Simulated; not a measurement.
System: rock-salt RbI. Method: PBEsol-D3(BJ) (PAW).

Numerical settings: plane-wave cutoff 520 eV, 8×8×8 k mesh, Fermi–Dirac smearing 0.01 eV, scalar-relativistic PAW data made under PBE.

Pressure at four volumes; x = ln(V/45.074 Å³). One pressure is withheld.

```csv
V (Å³/atom),x,P (GPa)
42.369,-0.0619,?
43.271,-0.0408,0.662
45.074,0.0000,0.028
47.778,0.0583,-0.674
```

**Question.** Pass a parabola P(x) through the three rows shown, estimate the bulk modulus and its pressure derivative near zero pressure, and predict the withheld pressure.

**Answer.** Slopes between the rows: (0.028 − (0.662))/(0.0000 − (-0.0408)) = -15.54 and (-0.674 − (0.028))/(0.0583 − (0.0000)) = -12.04 GPa. Their difference over the span 0.0991 is c = 3.50/0.0991 = 35.3 GPa, so P(x) = 0.662 + (-15.54)(x − (-0.0408)) + 35.3 (x − (-0.0408))(x − (0.0000)). At the middle row B = −dP/dx = −[-15.54 + 35.3 × 0.0408] = 14.1 GPa, and B′ = dB/dP = 2c/B = 5.0. At x = -0.0619 the parabola gives 1.036 GPa; the run gives 1.042 GPa. The Birch–Murnaghan fit to the energies at all volumes has B0 = 13.8 GPa and B′ = 5.1.

Measured, for comparison: bulk modulus 13.1 GPa (4 K, zero-point motion not removed; as tabulated in Doll and Stoll (1998), arXiv:cond-mat/9801031). Computed (rounded) less measured: bulk modulus +5 %.

Spin–orbit coupling is not included.
